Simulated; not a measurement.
# AlO (doublet): r2SCAN, PBE0 over a scan of the distance Al1–O2, 6-31G, part 2 of 2

Gaussian basis; 6-31G, all electrons in the functionals.

### Step 15. PBE0, 1.620 Å

in.yaml

```yaml
crystal:
  periodic: [false, false, false]
  atoms:
    - {symbol: Al, position_ang: [0.000000, 0.000000, 0.000000]}
    - {symbol: O, position_ang: [0.000000, 0.000000, 1.620001]}
basis:
  gaussian: {orbitals: 6-31G}
magnetization: {spin_polarized: true, initial_magnetization: 1}
hamiltonian: {xc: {name: PBE0}}
output: {forces: true, orbitals: {seedname: orbitals}}
```

Run with:

```console
> dft run in.yaml --threads 1 --pin off --events-out ev --progress --plain --max-ram 2393MiB
```

The program printed (excerpt; [...] marks lines left out):

```text
Functional definition: PBE0
  name "PBE0"
  cite "Adamo & Barone, J. Chem. Phys. 110, 6158 (1999) doi:10.1063/1.478522"
  cite "Perdew, Burke & Ernzerhof, Phys. Rev. Lett. 77, 3865 (1996) doi:10.1103/PhysRevLett.77.3865"
  parent pbe
[...]
214 factors; integrals over basis functions are off by at most 1.3e-4 eV
[...]
mean field -8635.74409112 eV, -317.3577418310 hartree, gradient 4.5e-5 eV, S^2 0.758708; 1 other end points of the search recorded, 0 dependent functions left out
[...]
reference -8635.74411444 eV, -317.3577426882 hartree; 11, 10 occupied and 11, 12 virtual orbitals, 214 factors
Total energy: -8635.74411444 eV, -317.3577426882 hartree
Atom 0 at     0.000000     0.000000     0.000000 Å, force    -0.000000     0.000000    -2.489197 eV/Å
Atom 1 at     0.000000     0.000000     1.620001 Å, force     0.000000    -0.000000     2.489197 eV/Å
Dipole moment:    -0.000000    -0.000000    -0.806295 e Å
```

It took 1.1 s on 1 thread of Arm Neoverse V1, shared host.

From the report: ⟨S²⟩ of the determinant 0.759 (pure doublet: 0.75).

### Step 16. PBE0, 1.747 Å

in.yaml: that of step 15 with these lines changed.

```diff
@@ -4,3 +4,3 @@
     - {symbol: Al, position_ang: [0.000000, 0.000000, 0.000000]}
-    - {symbol: O, position_ang: [0.000000, 0.000000, 1.620001]}
+    - {symbol: O, position_ang: [0.000000, 0.000000, 1.747000]}
 basis:
```

Launched as before.

The program printed (excerpt; [...] marks lines left out):

```text
Functional definition: PBE0
  name "PBE0"
  cite "Adamo & Barone, J. Chem. Phys. 110, 6158 (1999) doi:10.1063/1.478522"
  cite "Perdew, Burke & Ernzerhof, Phys. Rev. Lett. 77, 3865 (1996) doi:10.1103/PhysRevLett.77.3865"
  parent pbe
[...]
213 factors; integrals over basis functions are off by at most 1.5e-4 eV
[...]
mean field -8635.79485479 eV, -317.3596073617 hartree, gradient 8.2e-6 eV, S^2 0.764130; 1 other end points of the search recorded, 0 dependent functions left out
[...]
reference -8635.79487730 eV, -317.3596081888 hartree; 11, 10 occupied and 11, 12 virtual orbitals, 213 factors
Total energy: -8635.79487730 eV, -317.3596081888 hartree
Atom 0 at     0.000000     0.000000     0.000000 Å, force     0.000000    -0.000000     1.231315 eV/Å
Atom 1 at     0.000000     0.000000     1.747000 Å, force    -0.000000     0.000000    -1.231315 eV/Å
Dipole moment:     0.000000    -0.000000    -0.790543 e Å
```

It took 1 s on 1 thread of Arm Neoverse V1, shared host.

From the report: ⟨S²⟩ of the determinant 0.764 (pure doublet: 0.75).

From 1.620 Å: -0.051 eV.

### Step 17. PBE0, 1.934 Å

in.yaml

```yaml
crystal:
  periodic: [false, false, false]
  atoms:
    - {symbol: Al, position_ang: [0.000000, 0.000000, 0.000000]}
    - {symbol: O, position_ang: [0.000000, 0.000000, 1.934000]}
basis:
  gaussian: {orbitals: 6-31G}
magnetization: {spin_polarized: true, initial_magnetization: 1}
hamiltonian: {xc: {name: PBE0}}
output: {orbitals: {seedname: orbitals}}
```

The command is unchanged.

The program printed (excerpt; [...] marks lines left out):

```text
Functional definition: PBE0
  name "PBE0"
  cite "Adamo & Barone, J. Chem. Phys. 110, 6158 (1999) doi:10.1063/1.478522"
  cite "Perdew, Burke & Ernzerhof, Phys. Rev. Lett. 77, 3865 (1996) doi:10.1103/PhysRevLett.77.3865"
  parent pbe
[...]
213 factors; integrals over basis functions are off by at most 1.8e-4 eV
[...]
mean field -8635.53509364 eV, -317.3500613155 hartree, gradient 2.2e-6 eV, S^2 0.754960; 4 other end points of the search recorded, 0 dependent functions left out
reference -8635.53511478 eV, -317.3500620924 hartree; 11, 10 occupied and 11, 12 virtual orbitals, 213 factors
Total energy: -8635.53511478 eV, -317.3500620924 hartree
```

Wall time 2.3 s (1 thread of Arm Neoverse V1, shared host).

From the report: ⟨S²⟩ of the determinant 0.755 (pure doublet: 0.75).

From 1.620 Å: +0.209 eV.

### Step 18. PBE0, 2.239 Å

in.yaml: that of step 17 with these lines changed.

```diff
@@ -4,3 +4,3 @@
     - {symbol: Al, position_ang: [0.000000, 0.000000, 0.000000]}
-    - {symbol: O, position_ang: [0.000000, 0.000000, 1.934000]}
+    - {symbol: O, position_ang: [0.000000, 0.000000, 2.239000]}
 basis:
```

Same command.

The program printed (excerpt; [...] marks lines left out):

```text
Functional definition: PBE0
  name "PBE0"
  cite "Adamo & Barone, J. Chem. Phys. 110, 6158 (1999) doi:10.1063/1.478522"
  cite "Perdew, Burke & Ernzerhof, Phys. Rev. Lett. 77, 3865 (1996) doi:10.1103/PhysRevLett.77.3865"
  parent pbe
[...]
213 factors; integrals over basis functions are off by at most 2.0e-4 eV
[...]
mean field -8634.88876005 eV, -317.3263089939 hartree, gradient 2.1e-5 eV, S^2 0.762729; 4 other end points of the search recorded, 0 dependent functions left out
reference -8634.88878086 eV, -317.3263097587 hartree; 11, 10 occupied and 11, 12 virtual orbitals, 213 factors
Total energy: -8634.88878086 eV, -317.3263097587 hartree
```

It took 1.8 s on 1 thread of Arm Neoverse V1, shared host.

From the report: ⟨S²⟩ of the determinant 0.763 (pure doublet: 0.75).

From 1.620 Å: +0.855 eV.

### Step 19. PBE0, 2.565 Å

in.yaml: that of step 18 with these lines changed.

```diff
@@ -4,3 +4,3 @@
     - {symbol: Al, position_ang: [0.000000, 0.000000, 0.000000]}
-    - {symbol: O, position_ang: [0.000000, 0.000000, 2.239000]}
+    - {symbol: O, position_ang: [0.000000, 0.000000, 2.565000]}
 basis:
```

The command is unchanged.

The program printed (excerpt; [...] marks lines left out):

```text
Functional definition: PBE0
  name "PBE0"
  cite "Adamo & Barone, J. Chem. Phys. 110, 6158 (1999) doi:10.1063/1.478522"
  cite "Perdew, Burke & Ernzerhof, Phys. Rev. Lett. 77, 3865 (1996) doi:10.1103/PhysRevLett.77.3865"
  parent pbe
[...]
213 factors; integrals over basis functions are off by at most 2.2e-4 eV
[...]
mean field -8633.97530526 eV, -317.2927401495 hartree, gradient 1.2e-5 eV, S^2 0.794751; 6 other end points of the search recorded, 0 dependent functions left out
reference -8633.97532715 eV, -317.2927409540 hartree; 11, 10 occupied and 11, 12 virtual orbitals, 213 factors
Total energy: -8633.97532715 eV, -317.2927409540 hartree
```

Wall time 1.9 s (1 thread of Arm Neoverse V1, shared host).

From the report: ⟨S²⟩ of the determinant 0.795 (pure doublet: 0.75).

From 1.620 Å: +1.769 eV.

### Step 20. PBE0, 3.044 Å

in.yaml

```yaml
crystal:
  periodic: [false, false, false]
  atoms:
    - {symbol: Al, position_ang: [0.000000, 0.000000, 0.000000]}
    - {symbol: O, position_ang: [0.000000, 0.000000, 3.044000]}
basis:
  gaussian: {orbitals: 6-31G}
magnetization: {spin_polarized: true, initial_magnetization: 1}
hamiltonian: {xc: {name: PBE0}}
output: {forces: true, orbitals: {seedname: orbitals}}
```

Launched as before.

The program printed (excerpt; [...] marks lines left out):

```text
Functional definition: PBE0
  name "PBE0"
  cite "Adamo & Barone, J. Chem. Phys. 110, 6158 (1999) doi:10.1063/1.478522"
  cite "Perdew, Burke & Ernzerhof, Phys. Rev. Lett. 77, 3865 (1996) doi:10.1103/PhysRevLett.77.3865"
  parent pbe
[...]
213 factors; integrals over basis functions are off by at most 3.6e-4 eV
[...]
mean field -8632.92759893 eV, -317.2542376523 hartree, gradient 3.2e-7 eV, S^2 1.069404; 10 other end points of the search recorded, 0 dependent functions left out
[...]
reference -8632.92762241 eV, -317.2542385151 hartree; 11, 10 occupied and 11, 12 virtual orbitals, 213 factors
Total energy: -8632.92762241 eV, -317.2542385151 hartree
Atom 0 at     0.000000     0.000000     0.000000 Å, force     0.000000     0.000000     1.552796 eV/Å
Atom 1 at     0.000000     0.000000     3.044000 Å, force    -0.000000    -0.000000    -1.552796 eV/Å
Dipole moment:     0.000000    -0.000000    -1.020401 e Å
```

Wall time 3.9 s (1 thread of Arm Neoverse V1, shared host).

From the report: ⟨S²⟩ of the determinant 1.069 (pure doublet: 0.75).

From 1.620 Å: +2.816 eV.

### Step 21. PBE0, 3.497 Å

in.yaml

```yaml
crystal:
  periodic: [false, false, false]
  atoms:
    - {symbol: Al, position_ang: [0.000000, 0.000000, 0.000000]}
    - {symbol: O, position_ang: [0.000000, 0.000000, 3.497000]}
basis:
  gaussian: {orbitals: 6-31G}
magnetization: {spin_polarized: true, initial_magnetization: 1}
hamiltonian: {xc: {name: PBE0}}
output: {orbitals: {seedname: orbitals}}
```

The command is unchanged.

The program printed (excerpt; [...] marks lines left out):

```text
Functional definition: PBE0
  name "PBE0"
  cite "Adamo & Barone, J. Chem. Phys. 110, 6158 (1999) doi:10.1063/1.478522"
  cite "Perdew, Burke & Ernzerhof, Phys. Rev. Lett. 77, 3865 (1996) doi:10.1103/PhysRevLett.77.3865"
  parent pbe
[...]
213 factors; integrals over basis functions are off by at most 3.0e-4 eV
[...]
mean field -8632.42855720 eV, -317.2358982067 hartree, gradient 1.9e-6 eV, S^2 1.342706; 8 other end points of the search recorded, 0 dependent functions left out
reference -8632.42858062 eV, -317.2358990677 hartree; 11, 10 occupied and 11, 12 virtual orbitals, 213 factors
Total energy: -8632.42858062 eV, -317.2358990677 hartree
```

Run time: 3.2 s. Hardware: 1 thread of Arm Neoverse V1, shared host.

From the report: ⟨S²⟩ of the determinant 1.343 (pure doublet: 0.75). The determinant is far from a pure spin state, so its energy mixes those of several spin states (harmless only where they are near-degenerate, as at dissociation).

From 1.620 Å: +3.316 eV.

### Step 22. PBE0, 4.435 Å

in.yaml: that of step 21 with these lines changed.

```diff
@@ -4,3 +4,3 @@
     - {symbol: Al, position_ang: [0.000000, 0.000000, 0.000000]}
-    - {symbol: O, position_ang: [0.000000, 0.000000, 3.497000]}
+    - {symbol: O, position_ang: [0.000000, 0.000000, 4.435000]}
 basis:
```

The command is unchanged.

The program printed (excerpt; [...] marks lines left out):

```text
Functional definition: PBE0
  name "PBE0"
  cite "Adamo & Barone, J. Chem. Phys. 110, 6158 (1999) doi:10.1063/1.478522"
  cite "Perdew, Burke & Ernzerhof, Phys. Rev. Lett. 77, 3865 (1996) doi:10.1103/PhysRevLett.77.3865"
  parent pbe
[...]
213 factors; integrals over basis functions are off by at most 4.1e-4 eV
[...]
mean field -8631.99453241 eV, -317.2199480901 hartree, gradient 1.2e-6 eV, S^2 1.561282; 14 other end points of the search recorded, 0 dependent functions left out
reference -8631.99455637 eV, -317.2199489704 hartree; 11, 10 occupied and 11, 12 virtual orbitals, 213 factors
Total energy: -8631.99455637 eV, -317.2199489704 hartree
```

Wall time 7 s (1 thread of Arm Neoverse V1, shared host).

From the report: ⟨S²⟩ of the determinant 1.561 (pure doublet: 0.75). The determinant is far from a pure spin state, so its energy mixes those of several spin states (harmless only where they are near-degenerate, as at dissociation).

From 1.620 Å: +3.750 eV.

### Step 23. PBE0, 5.519 Å

in.yaml

```yaml
crystal:
  periodic: [false, false, false]
  atoms:
    - {symbol: Al, position_ang: [0.000000, 0.000000, 0.000000]}
    - {symbol: O, position_ang: [0.000000, 0.000000, 5.519000]}
basis:
  gaussian: {orbitals: 6-31G}
magnetization: {spin_polarized: true, initial_magnetization: 1}
hamiltonian: {xc: {name: PBE0}}
output: {forces: true, orbitals: {seedname: orbitals}}
```

The command is unchanged.

The program printed (excerpt; [...] marks lines left out):

```text
Functional definition: PBE0
  name "PBE0"
  cite "Adamo & Barone, J. Chem. Phys. 110, 6158 (1999) doi:10.1063/1.478522"
  cite "Perdew, Burke & Ernzerhof, Phys. Rev. Lett. 77, 3865 (1996) doi:10.1103/PhysRevLett.77.3865"
  parent pbe
[...]
213 factors; integrals over basis functions are off by at most 1.5e-4 eV
[...]
mean field -8631.82863145 eV, -317.2138513421 hartree, gradient 1.1e-8 eV, S^2 1.652907; 17 other end points of the search recorded, 0 dependent functions left out
[...]
reference -8631.82865492 eV, -317.2138522048 hartree; 11, 10 occupied and 11, 12 virtual orbitals, 213 factors
Total energy: -8631.82865492 eV, -317.2138522048 hartree
Atom 0 at     0.000000     0.000000     0.000000 Å, force    -0.000000     0.000000     0.079087 eV/Å
Atom 1 at     0.000000     0.000000     5.519000 Å, force     0.000000    -0.000000    -0.079087 eV/Å
Dipole moment:    -0.000000     0.000000    -0.516345 e Å
```

It took 12 s on 1 thread of Arm Neoverse V1, shared host.

From the report: ⟨S²⟩ of the determinant 1.653 (pure doublet: 0.75). The determinant is far from a pure spin state, so its energy mixes those of several spin states (harmless only where they are near-degenerate, as at dissociation).

From 1.620 Å: +3.915 eV.

### Step 24. Against the wave-function levels

The yardstick is full CI for this spin, exact in this basis with these frozen cores. It comes from earlier runs at the same points. Energies in eV, counted from 1.620 Å; blanks weren't run or aren't comparable.

```csv
level,1.277 Å,1.478 Å,1.620 Å,1.747 Å,1.934 Å,2.239 Å,2.565 Å,3.044 Å,3.497 Å,4.435 Å,5.519 Å
FCI,5.930,1.029,0.000,-0.133,0.282,0.873,1.728,2.719,3.262,3.642,3.706
r2SCAN,5.585,0.896,0.000,-0.029,0.471,1.117,1.984,3.004,3.608,4.101,4.282
PBE0,5.523,0.892,0.000,-0.051,0.209,0.855,1.769,2.816,3.316,3.750,3.915
```

Largest miss and mean time a point (FCI took 64 s a point; shared hosts):

```
 level  largest miss (eV)    where  time a point
r2SCAN             +0.576  5.519 Å          14 s
  PBE0             -0.406  1.277 Å         3.2 s
```

### Step 25. What came out

What follows sums up all 2 parts.

| quantity | value |
| --- | --- |
| span of the FCI curve | 6.063 eV |
| largest miss, r2SCAN | +0.576 eV (5.519 Å) |
| largest miss, PBE0 | -0.406 eV (1.277 Å) |

**Reading.** Of the functionals, PBE0 keep the smallest largest miss at the points compared (at most 0.406 eV) and r2SCAN strays most (0.576 eV, at 5.519 Å). r2SCAN, PBE0 clearly break the spin symmetry at some points (⟨S²⟩ up to 0.90 above the pure value), so energy there is bought with a mixed spin. Functionals and the yardstick converge differently with the basis, so part of each miss in 6-31G is the basis.
